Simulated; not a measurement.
**CH₆SSi: one molecule under many settings**

Aim: run CH₆SSi under a spread of inputs, and see what each costs and gives.

Program: an electronic-structure code, Gaussian basis. Level of theory: the settings change from run to run. These are calculated values, not measurements.

1 further run of the same task is left out (it didn't finish).

## Step 1: The molecule

An earlier PBE0-D4 in a triple-zeta def2 set relaxation fixed the geometry.

SMILES `[SiH3]CS`, 9 atoms, charge 0, spin multiplicity 1.

Atoms are counted from 1 here; the program's logs count them from 0.

Bond lengths: Si1–C2 1.878 Å, Si1–H4 1.484 Å, Si1–H5 1.489 Å, Si1–H6 1.488 Å, C2–S3 1.813 Å, C2–H7 1.093 Å, C2–H8 1.092 Å, S3–H9 1.343 Å. Angles: C2–Si1–H4 109.8°, C2–Si1–H5 110.7°, C2–Si1–H6 108.8°, H4–Si1–H5 109.5°, H4–Si1–H6 109.3°, H5–Si1–H6 108.7°, Si1–C2–S3 111.4°, Si1–C2–H7 109.3°, Si1–C2–H8 112.3°, S3–C2–H7 105.3°, S3–C2–H8 110.8°, H7–C2–H8 107.3°, C2–S3–H9 97.3°.

As a file:

```
Si   -0.83975    0.22851   -0.62642
C     0.91836   -0.07965   -0.04361
S     0.94683   -1.02189    1.50513
H    -1.51208   -1.06504   -0.90299
H    -0.84653    1.06499   -1.85881
H    -1.58047    0.94852    0.44402
H     1.43690   -0.70679   -0.77328
H     1.49124    0.84479    0.05443
H     0.07399   -0.25974    2.18444
```

## Step 2: SPW92/cc-pVDZ

Set apart from the defaults: multiplicity 3, restricted open-shell orbitals, a grid of angular degree 23, high accuracy.

Input file in.yaml:

```yaml
crystal:
  periodic: [false, false, false]
  atoms:
    - {symbol: Si, position_ang: [-0.839748, 0.228511, -0.626421]}
    - {symbol: C, position_ang: [0.918364, -0.079653, -0.043612]}
    - {symbol: S, position_ang: [0.946827, -1.021893, 1.505125]}
    - {symbol: H, position_ang: [-1.512076, -1.065044, -0.902985]}
    - {symbol: H, position_ang: [-0.846529, 1.064995, -1.858806]}
    - {symbol: H, position_ang: [-1.580470, 0.948520, 0.444017]}
    - {symbol: H, position_ang: [1.436903, -0.706787, -0.773284]}
    - {symbol: H, position_ang: [1.491238, 0.844787, 0.054428]}
    - {symbol: H, position_ang: [0.073990, -0.259736, 2.184437]}
basis:
  gaussian: {orbitals: cc-pVDZ, final_grid: {core_spheres: 8, valence_spheres: 7, degree: 23}}
magnetization: {spin_polarized: false, initial_magnetization: 2}
hamiltonian: {xc: {name: SPW92}}
accuracy: high
output: {forces: true}
```

The run is started by

```sh
$ dft run in.yaml --threads 2 --pin off --events-out ev --progress --plain --max-ram 4352MiB
```

Output:

```text
Functional definition: SPW92
  name "SPW92"
  cite "Dirac, Proc. Camb. Phil. Soc. 26, 376 (1930) doi:10.1017/S0305004100016108"
  cite "Slater, Phys. Rev. 81, 385 (1951) doi:10.1103/PhysRev.81.385"
  cite "Perdew & Wang, Phys. Rev. B 45, 13244 (1992) doi:10.1103/PhysRevB.45.13244"
  exchange = slater_x
  correlation = pw_c
1929 factors; integrals over basis functions are off by at most 3.9e-9 eV
mean field evaluation 1: about -19753.8244 eV, gradient 5.3e1 eV
mean field evaluation 2: about -19753.8174 eV, gradient 5.3e1 eV
mean field evaluation 4: about -19758.7375 eV, gradient 2.5e1 eV
mean field evaluation 8: about -19761.9346 eV, gradient 1.8e0 eV
mean field evaluation 16: about -19761.9500 eV, gradient 2.0e-3 eV
mean field evaluation 32: about -19759.7128 eV, gradient 8.6e0 eV
mean field evaluation 64: about -19753.1416 eV, gradient 3.6e1 eV
mean field -19761.94995480 eV, -726.2382657080 hartree, gradient 6.0e-8 eV, S^2 2.000000; 6 other end points of the search recorded, 0 dependent functions left out
the calculation of the forces begins
reference -19761.94995833 eV, -726.2382658378 hartree; 22, 20 occupied and 58, 60 virtual orbitals, 1929 factors
Total energy: -19761.94995833 eV, -726.2382658378 hartree
Atom 0 at    -0.839748     0.228511    -0.626421 Å, force    -0.876675     0.630755    -0.366044 eV/Å
Atom 1 at     0.918364    -0.079653    -0.043612 Å, force    -0.236430    -0.029843    -0.087476 eV/Å
Atom 2 at     0.946827    -1.021893     1.505125 Å, force     2.564427    -3.686327    -0.103192 eV/Å
Atom 3 at    -1.512076    -1.065044    -0.902985 Å, force    -0.015479    -0.511155    -0.047206 eV/Å
Atom 4 at    -0.846529     1.064995    -1.858806 Å, force     0.078922     0.177246    -0.315544 eV/Å
Atom 5 at    -1.580470     0.948520     0.444017 Å, force    -0.115150     0.161204     0.445443 eV/Å
Atom 6 at     1.436903    -0.706787    -0.773284 Å, force     0.390979    -0.504633    -0.261611 eV/Å
Atom 7 at     1.491238     0.844787     0.054428 Å, force     0.147448     1.176127     0.187134 eV/Å
Atom 8 at     0.073990    -0.259736     2.184437 Å, force    -1.938042     2.586625     0.548496 eV/Å
Dipole moment:     0.250722     0.016555     0.070740 e Å
```

It took 4.1 s on 2 threads of Arm Neoverse V1, shared host.

Largest force 4.492 eV/Å, dipole 1.25 D.

## Step 3: CCSD/def2-SVP

Options: correlated electrons set to outside_noble_gas.

Edit in.yaml of step 2 so:

```diff
@@ -13,6 +13,4 @@
 basis:
-  gaussian: {orbitals: cc-pVDZ, final_grid: {core_spheres: 8, valence_spheres: 7, degree: 23}}
-magnetization: {spin_polarized: false, initial_magnetization: 2}
-hamiltonian: {xc: {name: SPW92}}
-accuracy: high
-output: {forces: true}
+  gaussian: {orbitals: def2-SVP}
+hamiltonian: {xc: {name: HF}}
+correlation: {method: ccsd, electrons: outside_noble_gas}
```

Same command.

Output:

```text
Functional definition: HF
  name "HF"
  cite "Fock, Z. Phys. 61, 126 (1930) doi:10.1007/BF01340294"
  parent pbe
  exchange = exact_x
  correlation = 0
784 factors; integrals over basis functions are off by at most 1.2e-3 eV
mean field evaluation 1: about -19796.8399 eV, gradient 1.8e1 eV
mean field evaluation 2: about -19796.8428 eV, gradient 1.8e1 eV
mean field evaluation 4: about -19798.1398 eV, gradient 2.4e0 eV
mean field evaluation 8: about -19798.1581 eV, gradient 4.4e-5 eV
mean field evaluation 16: about -19798.1551 eV, gradient 9.8e-2 eV
mean field -19798.15808845 eV, -727.5688900770 hartree, gradient 2.0e-6 eV, S^2 0.000000; 0 other end points of the search recorded, 0 dependent functions left out
11 core orbitals not correlated: weight in the atoms' cores, before any rotation towards them, 1.000 or more for the frozen orbitals, at most 0.000 for the correlated occupied ones
reference -19798.15808845 eV, -727.5688900770 hartree; 10, 10 occupied and 59, 59 virtual orbitals, 784 factors
second order -10.41864235 eV of doubles, -0.00000000 eV of singles
cycle   1  -11.43281186 eV  change    -1.0e0 eV  update   7.6e-2
cycle   2  -11.82374710 eV  change   -3.9e-1 eV  update   2.4e-2
cycle   3  -11.85773740 eV  change   -3.4e-2 eV  update   6.7e-3
cycle   4  -11.85728422 eV  change    4.5e-4 eV  update   2.0e-3
cycle   5  -11.85699055 eV  change    2.9e-4 eV  update   5.6e-4
cycle   6  -11.85686414 eV  change    1.3e-4 eV  update   1.9e-4
cycle   7  -11.85685892 eV  change    5.2e-6 eV  update   5.8e-5
cycle   8  -11.85686307 eV  change   -4.1e-6 eV  update   2.1e-5
Total energy: -19810.01495152 eV, -728.0046217580 hartree
```

Run time: 1.2 s. Hardware: 2 threads of Arm Neoverse V1, shared host.

T1 0.009.

## Step 4: B3LYP/6-31G

This run has unrestricted orbitals, the search for lower states set to off.

Edit in.yaml of step 3 so:

```diff
@@ -13,4 +13,6 @@
 basis:
-  gaussian: {orbitals: def2-SVP}
-hamiltonian: {xc: {name: HF}}
-correlation: {method: ccsd, electrons: outside_noble_gas}
+  gaussian: {orbitals: 6-31G}
+magnetization: {spin_polarized: true, initial_magnetization: 0}
+hamiltonian: {xc: {name: B3LYP}}
+scf: {lower_state_search: off}
+output: {forces: true}
```

The command is unchanged.

Output:

```text
Functional definition: B3LYP
  name "B3LYP"
  cite "Stephens, Devlin, Chabalowski & Frisch, J. Phys. Chem. 98, 11623 (1994) doi:10.1021/j100096a001"
  cite "Becke, Phys. Rev. A 38, 3098 (1988) doi:10.1103/PhysRevA.38.3098"
  cite "Lee, Yang & Parr, Phys. Rev. B 37, 785 (1988) doi:10.1103/PhysRevB.37.785"
  cite "Vosko, Wilk & Nusair, Can. J. Phys. 58, 1200 (1980) doi:10.1139/p80-159"
  parameter a0 = 0.2
  parameter ax = 0.72
  parameter ac = 0.81
  exchange = (1 - a0 - ax)*slater_x + ax*b88_x + a0*exact_x
  correlation = (1 - ac)*vwn_rpa_c + ac*lyp_c
these checks for a lower state are left out or cut short: stability, starts, cluster_reference, orbital_swaps, neighbouring_geometries, increment
599 factors; integrals over basis functions are off by at most 2.3e-4 eV
mean field evaluation 1: about -19842.7927 eV, gradient 2.3e1 eV
mean field evaluation 2: about -19840.9577 eV, gradient 2.9e1 eV
mean field evaluation 4: about -19845.4982 eV, gradient 7.1e-1 eV
mean field evaluation 8: about -19845.6271 eV, gradient 2.5e-2 eV
mean field evaluation 16: about -19845.6271 eV, gradient 2.0e-6 eV
mean field -19845.62714933 eV, -729.3133458888 hartree, gradient 1.9e-6 eV, S^2 0.000000; 0 other end points of the search recorded, 0 dependent functions left out
the calculation of the forces begins
reference -19845.62737982 eV, -729.3133543590 hartree; 21, 21 occupied and 26, 26 virtual orbitals, 599 factors
Total energy: -19845.62737982 eV, -729.3133543590 hartree
Atom 0 at    -0.839748     0.228511    -0.626421 Å, force    -0.484491     0.210697    -0.424008 eV/Å
Atom 1 at     0.918364    -0.079653    -0.043612 Å, force     0.542779     0.588091    -1.093869 eV/Å
Atom 2 at     0.946827    -1.021893     1.505125 Å, force     0.772149    -1.454410     1.145599 eV/Å
Atom 3 at    -1.512076    -1.065044    -0.902985 Å, force    -0.139301    -0.221357    -0.045602 eV/Å
Atom 4 at    -0.846529     1.064995    -1.858806 Å, force    -0.035266     0.158696    -0.231452 eV/Å
Atom 5 at    -1.580470     0.948520     0.444017 Å, force    -0.151806     0.130878     0.200231 eV/Å
Atom 6 at     1.436903    -0.706787    -0.773284 Å, force     0.048191     0.042703    -0.049451 eV/Å
Atom 7 at     1.491238     0.844787     0.054428 Å, force     0.019499     0.051842    -0.049147 eV/Å
Atom 8 at     0.073990    -0.259736     2.184437 Å, force    -0.571753     0.492861     0.547698 eV/Å
Dipole moment:    -0.063904     0.281500    -0.170544 e Å
Checks for a lower state left out: stability, starts, cluster_reference, orbital_swaps, neighbouring_geometries, increment
```

It took 1.3 s on 2 threads of Arm Neoverse V1, shared host.

Largest force 2.006 eV/Å, dipole 1.61 D, ⟨S²⟩ 0.000.

## Step 5: PBE/def2-TZVP

Options: unrestricted orbitals, density fitting with cc-pVTZ-jkfit, D3(BJ) dispersion.

Edit in.yaml of step 4 so:

```diff
@@ -13,6 +13,4 @@
 basis:
-  gaussian: {orbitals: 6-31G}
+  gaussian: {orbitals: def2-TZVP, fitting: {mean_field: cc-pVTZ-jkfit}}
 magnetization: {spin_polarized: true, initial_magnetization: 0}
-hamiltonian: {xc: {name: B3LYP}}
-scf: {lower_state_search: off}
-output: {forces: true}
+hamiltonian: {xc: {name: PBE}, dispersion: d3bj}
```

Launched as before.

Output:

```text
Functional definition: PBE
  name "PBE"
  cite "Perdew, Burke & Ernzerhof, Phys. Rev. Lett. 77, 3865 (1996) doi:10.1103/PhysRevLett.77.3865"
  parent pbe
  parameter kappa = 0.804
  parameter beta = 0.06672455060314922
  exchange = pbe_x(kappa = kappa, mu = beta*pi^2/3)
  correlation = pbe_c(beta = beta)
501 factors; integrals over basis functions are off by at most 3.1e-1 eV
mean field evaluation 1: about -19830.6736 eV, gradient 3.9e1 eV
mean field evaluation 2: about -19815.3278 eV, gradient 6.1e1 eV
mean field evaluation 4: about -19838.0817 eV, gradient 2.9e0 eV
mean field evaluation 8: about -19838.1290 eV, gradient 4.5e-2 eV
mean field -19838.12904834 eV, -729.0377957597 hartree, gradient 5.5e-5 eV, S^2 0.000000; 0 other end points of the search recorded, 0 dependent functions left out
reference -19838.12908829 eV, -729.0377972279 hartree; 21, 21 occupied and 120, 120 virtual orbitals, 501 factors
Total energy: -19838.32168785 eV, -729.0448751310 hartree
```

It took 2.5 s on 2 threads of Arm Neoverse V1, shared host.

⟨S²⟩ 0.000.

## Step 6: r2SCANh/STO-3G

Options: atoms shaken by 0.15 Å, high accuracy.

Input file in.yaml:

```yaml
crystal:
  periodic: [false, false, false]
  atoms:
    - {symbol: Si, position_ang: [-0.832502, 0.207318, -0.734513]}
    - {symbol: C, position_ang: [1.138434, -0.119521, 0.068477]}
    - {symbol: S, position_ang: [0.979284, -1.208663, 1.482025]}
    - {symbol: H, position_ang: [-1.797332, -1.000330, -1.040147]}
    - {symbol: H, position_ang: [-0.821352, 1.213241, -1.939825]}
    - {symbol: H, position_ang: [-1.715949, 0.791820, 0.579474]}
    - {symbol: H, position_ang: [1.696863, -0.693732, -0.800661]}
    - {symbol: H, position_ang: [1.463211, 0.680172, 0.023696]}
    - {symbol: H, position_ang: [-0.186651, -0.314995, 2.010538]}
basis:
  gaussian: {orbitals: STO-3G}
hamiltonian: {xc: {name: r2SCANh}}
accuracy: high
output: {forces: true}
```

The command is unchanged.

Output:

```text
Functional definition: r2SCANh
  name "r2SCANh"
  cite "Bursch, Neugebauer, Ehlert & Grimme, J. Chem. Phys. 156, 134105 (2022) doi:10.1063/5.0086040"
  cite "Furness, Kaplan, Ning, Perdew & Sun, J. Phys. Chem. Lett. 11, 8208 (2020) doi:10.1021/acs.jpclett.0c02405"
  cite "Furness, Kaplan, Ning, Perdew & Sun, J. Phys. Chem. Lett. 11, 9248 (2020) doi:10.1021/acs.jpclett.0c03077"
  parent r2scan
  parameter a = 0.1
  parameter k0 = 0.174
  parameter k1 = 0.065
  parameter a1 = 4.9479
  exchange = (1 - a)*r2scan_x(k0 = k0, k1 = k1, a1 = a1) + a*exact_x
  correlation = r2scan_c
562 factors; integrals over basis functions are off by at most 1.7e-8 eV
mean field evaluation 1: about -19616.7325 eV, gradient 1.6e1 eV
mean field evaluation 2: about -19616.6993 eV, gradient 1.6e1 eV
mean field evaluation 4: about -19617.6843 eV, gradient 6.1e-1 eV
mean field evaluation 8: about -19617.5827 eV, gradient 2.2e-2 eV
mean field evaluation 16: about -19617.5827 eV, gradient 5.6e-8 eV
mean field -19617.58270200 eV, -720.9328670234 hartree, gradient 5.8e-8 eV, S^2 0.000000; 0 other end points of the search recorded, 0 dependent functions left out
the calculation of the forces begins
reference -19617.58270245 eV, -720.9328670398 hartree; 21, 21 occupied and 8, 8 virtual orbitals, 562 factors
Total energy: -19617.58270245 eV, -720.9328670398 hartree
Atom 0 at    -0.832502     0.207318    -0.734513 Å, force    -1.158522     0.622959     2.213414 eV/Å
Atom 1 at     1.138434    -0.119521     0.068477 Å, force    -9.482690   -18.525234    -4.967879 eV/Å
Atom 2 at     0.979284    -1.208663     1.482025 Å, force    -2.783500     3.135878     1.788446 eV/Å
Atom 3 at    -1.797332    -1.000330    -1.040147 Å, force     2.163374     1.629799     0.106702 eV/Å
Atom 4 at    -0.821352     1.213241    -1.939825 Å, force    -0.051566    -1.564563     1.923789 eV/Å
Atom 5 at    -1.715949     0.791820     0.579474 Å, force     2.282337    -0.868104    -3.052669 eV/Å
Atom 6 at     1.696863    -0.693732    -0.800661 Å, force    -1.277195     1.070045     2.135144 eV/Å
Atom 7 at     1.463211     0.680172     0.023696 Å, force     7.238152    17.130530     0.754300 eV/Å
Atom 8 at    -0.186651    -0.314995     2.010538 Å, force     3.069610    -2.631311    -0.901247 eV/Å
Dipole moment:     0.029391     0.079225    -0.123084 e Å
```

Run time: 3.5 s. Hardware: 2 threads of Arm Neoverse V1, shared host.

Largest force 21.396 eV/Å, dipole 0.72 D.

## Step 7: BCCD(T)/6-31++G**

Options: relativity set to none, 4 DIIS vectors.

Input file in.yaml:

```yaml
crystal:
  periodic: [false, false, false]
  atoms:
    - {symbol: Si, position_ang: [-0.839748, 0.228511, -0.626421]}
    - {symbol: C, position_ang: [0.918364, -0.079653, -0.043612]}
    - {symbol: S, position_ang: [0.946827, -1.021893, 1.505125]}
    - {symbol: H, position_ang: [-1.512076, -1.065044, -0.902985]}
    - {symbol: H, position_ang: [-0.846529, 1.064995, -1.858806]}
    - {symbol: H, position_ang: [-1.580470, 0.948520, 0.444017]}
    - {symbol: H, position_ang: [1.436903, -0.706787, -0.773284]}
    - {symbol: H, position_ang: [1.491238, 0.844787, 0.054428]}
    - {symbol: H, position_ang: [0.073990, -0.259736, 2.184437]}
basis:
  gaussian: {orbitals: "6-31++G**"}
hamiltonian: {xc: {name: HF}, pseudopotentials: {relativity: none}}
correlation: {method: bccd_t, diis_vectors: 4}
```

Launched as before.

Output:

```text
Functional definition: HF
  name "HF"
  cite "Fock, Z. Phys. 61, 126 (1930) doi:10.1007/BF01340294"
  parent pbe
  exchange = exact_x
  correlation = 0
898 factors; integrals over basis functions are off by at most 1.1e-3 eV
mean field evaluation 1: about -19802.1876 eV, gradient 2.3e1 eV
mean field evaluation 2: about -19802.2583 eV, gradient 2.3e1 eV
mean field evaluation 4: about -19804.0977 eV, gradient 3.0e0 eV
mean field evaluation 8: about -19804.1337 eV, gradient 1.0e-1 eV
mean field evaluation 16: about -19804.0530 eV, gradient 3.6e-1 eV
mean field -19804.13375084 eV, -727.7884916195 hartree, gradient 5.6e-6 eV, S^2 0.000000; 0 other end points of the search recorded, 0 dependent functions left out
11 core orbitals not correlated: weight in the atoms' cores, before any rotation towards them, 1.000 or more for the frozen orbitals, at most 0.000 for the correlated occupied ones
reference -19804.13375084 eV, -727.7884916195 hartree; 10, 10 occupied and 80, 80 virtual orbitals, 898 factors
second order -10.23171608 eV of doubles, -0.00000000 eV of singles
cycle   1  -11.18407877 eV  change   -9.5e-1 eV  update   7.5e-2
cycle   2  -11.53759425 eV  change   -3.5e-1 eV  update   2.4e-2
cycle   3  -11.57403826 eV  change   -3.6e-2 eV  update   8.1e-3
cycle   4  -11.57316106 eV  change    8.8e-4 eV  update   2.4e-3
cycle   5  -11.57170780 eV  change    1.5e-3 eV  update   7.4e-4
cycle   6  -11.57143352 eV  change    2.7e-4 eV  update   2.3e-4
cycle   7  -11.57148164 eV  change   -4.8e-5 eV  update   8.4e-5
cycle   8  -11.57153450 eV  change   -5.3e-5 eV  update   2.8e-5
cycle   9  -11.57156397 eV  change   -2.9e-5 eV  update   1.2e-5
cycle  10  -11.57157553 eV  change   -1.2e-5 eV  update   5.7e-6
perturbative correction -0.34542604 eV, -0.0126941729 hartree
Total energy: -19816.05075242 eV, -728.2264333497 hartree
```

It took 5 s on 2 threads of Arm Neoverse V1, shared host; peak memory 0.45 GiB.

## Step 8: HSE06/aug-cc-pVTZ

Options: charge +1, multiplicity 2, the search for lower states set to full.

Edit in.yaml of step 7 so:

```diff
@@ -13,4 +13,6 @@
 basis:
-  gaussian: {orbitals: "6-31++G**"}
-hamiltonian: {xc: {name: HF}, pseudopotentials: {relativity: none}}
-correlation: {method: bccd_t, diis_vectors: 4}
+  gaussian: {orbitals: aug-cc-pVTZ}
+total_charge: 1
+magnetization: {spin_polarized: true, initial_magnetization: 1}
+hamiltonian: {xc: {name: HSE06}}
+scf: {lower_state_search: full}
```

Same command.

Output:

```text
Functional definition: HSE06
  name "HSE06"
  cite "Heyd, Scuseria & Ernzerhof, J. Chem. Phys. 118, 8207 (2003) doi:10.1063/1.1564060"
  cite "Krukau, Vydrov, Izmaylov & Scuseria, J. Chem. Phys. 125, 224106 (2006) doi:10.1063/1.2404663"
  cite "Heyd & Scuseria, J. Chem. Phys. 120, 7274 (2004) doi:10.1063/1.1668634"
  cite "Ernzerhof & Perdew, J. Chem. Phys. 109, 3313 (1998) doi:10.1063/1.476928"
  cite "Perdew, Burke & Ernzerhof, Phys. Rev. Lett. 77, 3865 (1996) doi:10.1103/PhysRevLett.77.3865"
  parent pbe
  parameter a = 0.25
  parameter omega = 0.11/bohr
  # The whole range is PBE's own exchange, as in plane waves. The composition of these papers is wPBEh.
  exchange = pbe_x - a*pbe_x_sr(omega) + a*exact_x_sr(omega)
  correlation = pbe_c
1295 factors; their error is unknown
130 factors; integrals over basis functions are off by at most 1.8e-6 eV
mean field evaluation 1: about -19819.2780 eV, gradient 4.9e1 eV
mean field evaluation 2: about -19794.3906 eV, gradient 7.3e1 eV
mean field evaluation 4: about -19830.5240 eV, gradient 5.5e0 eV
mean field evaluation 8: about -19830.7016 eV, gradient 2.3e-1 eV
mean field evaluation 16: about -19830.7796 eV, gradient 5.1e-4 eV
mean field evaluation 32: about -19828.1342 eV, gradient 6.8e0 eV
mean field evaluation 64: about -19830.6771 eV, gradient 1.5e0 eV
mean field evaluation 96: about -19830.7796 eV, gradient 1.5e-4 eV
mean field -19830.77956130 eV, -728.7677070928 hartree, gradient 9.9e-6 eV, S^2 0.755518; 4 other end points of the search recorded, 0 dependent functions left out
reference -19830.77960714 eV, -728.7677087773 hartree; 21, 20 occupied and 263, 264 virtual orbitals, 1295 factors
Total energy: -19830.77960714 eV, -728.7677087773 hartree
```

Wall time 47 s (2 threads of Arm Neoverse V1, shared host); peak memory 1.4 GiB.

⟨S²⟩ 0.756.

(Part 1 of 2 ends here.)
